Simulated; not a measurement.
According to r²SCAN+D4 (plane waves, PAW), Tl in the hcp (Mg type) structure (P6_3/mmc) relaxes to a = 3.500 Å, c = 5.572 Å. Tl has 12 nearest neighbours from 3.44 Å (anticuboctahedral).

Electronic character: metallic (no gap).

Measured, for comparison: V (Å³/atom) 27.99 [static lattice; 0 K; as given in K. Lejaeghere, V. Van Speybroeck, G. Van Oost et al., Critical reviews in solid state and materials sciences (2013), arXiv:1204.2733] against 29.56. The calculation is for a static lattice.

Symmetry was held in the r²SCAN+D4 relaxation. The pairwise dispersion correction was not fitted to metals. Axis ratios of metals converge slowly with the k-mesh, so a and c are less sure than the volume. Spin–orbit coupling is left out wherever it is not named.

Potentials: the later of the program's two PAW sets.
